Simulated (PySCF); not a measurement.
**HBS (hydrogen boron sulfide): SVWN5/def2-TZVPPD**

Aim: the energy change on altering one bond length of HBS (hydrogen boron sulfide) at SVWN5/def2-TZVPPD, from 2 runs. 

The results are computed with PySCF 2.14.0.

1 further run of the same task is left out (set aside as unsound or not needed).

**What was measured.**

From NIST CCCBDB, for the gas: dipole moment 1.3 D.

How close the calculation comes is told below.

## 1. The structure to begin with

HBS: 3 atoms, total charge 0, spin state singlet. As SMILES, `B=S`. The shape is that of a PBE0-D4/def2-TZVP optimisation.

Bond lengths: B1–S2 1.598 Å, B1–H3 1.175 Å. Angles: S2–B1–H3 180.0°.

## 2. A single-point energy at SVWN5/def2-TZVPPD

calc.py

```python
from pyscf import gto, dft

mol = gto.Mole()
mol.atom = '''
B     -0.073057    -0.027514     0.254641
S      0.754322     0.278999    -2.632937
H     -0.681265    -0.251485     2.378277
'''
mol.charge = 0
mol.basis = 'def2-tzvppd'
mol.unit = 'bohr'
mol.verbose = 3
mol.max_memory = 1860
mol.build()

mf = dft.RKS(mol, xc='svwn')
mf.grids.level = 5
mf.conv_tol = 1e-10
mf.kernel()
if not mf.converged:
    mf = mf.newton().run(mf.mo_coeff, mf.mo_occ)

etot = mf.e_tot
print('Final energy', etot)
```

The run is started by

```sh
$ OMP_NUM_THREADS=1 python calc.py
```

What it wrote:

```text
converged SCF energy = -422.011874921741
Final energy -422.0118749217409
```

Run time: 3.6 s. Hardware: 1 thread of Intel Xeon Platinum 8488C (Sapphire Rapids), shared host; peak memory 0.34 GiB.

## 3. The distorted shape at the same level

run.py

```python
from pyscf import gto, dft

system = gto.M(
    atom='''
B      0.018175     0.006081    -0.063911
S      0.845554     0.312595    -2.951488
H     -0.681265    -0.251485     2.378277
''',
    verbose=3,
    max_memory=1860,
    charge=0,
    unit='bohr',
    basis='def2-tzvppd',
)

myscf = dft.RKS(system, xc='svwn')
myscf.conv_tol = 1e-10
myscf.grids.level = 5
myscf.kernel()
if not myscf.converged:
    myscf = myscf.newton().run(myscf.mo_coeff, myscf.mo_occ)

energy = myscf.e_tot
print(f'total energy: {energy:.8f} hartree')
```

The run is started by

```sh
$ OMP_NUM_THREADS=1 python run.py
```

What it wrote:

```text
converged SCF energy = -422.001925575858
total energy: -422.00192558 hartree
```

It took 3.9 s on 1 thread of Intel Xeon Platinum 8488C (Sapphire Rapids), shared host; peak memory 0.34 GiB.

## 4. Outcome

Level: SVWN5/def2-TZVPPD.

| quantity | value |
| --- | --- |
| first shape: total energy | -422.01187 Eh |
| first shape: dipole moment | 1.20 D |
| first shape: HOMO energy | -7.57 eV |
| first shape: LUMO energy | -2.36 eV |
| first shape: HOMO–LUMO gap | 5.21 eV |
| distorted shape: total energy | -422.00193 Eh |
| distorted shape: dipole moment | 1.16 D |
| distorted shape: HOMO energy | -7.60 eV |
| distorted shape: LUMO energy | -2.36 eV |
| distorted shape: HOMO–LUMO gap | 5.24 eV |
| energy change with the B1–H3 bond stretched from 1.175 to 1.351 Å | 0.271 eV |

With the B1–H3 bond stretched from 1.175 to 1.351 Å the energy rises by 0.27 eV (6.2 kcal/mol). The first shape isn't relaxed at this level, so the change isn't measured from a minimum. Experiment gives 1.30 D for the dipole moment (NIST CCCBDB), so the computed value is 0.10 D (7 %) too low. Mulliken charges (distorted shape) run from -0.23 on S2 to +0.18 on B1; in a basis this large or diffuse they mean little.
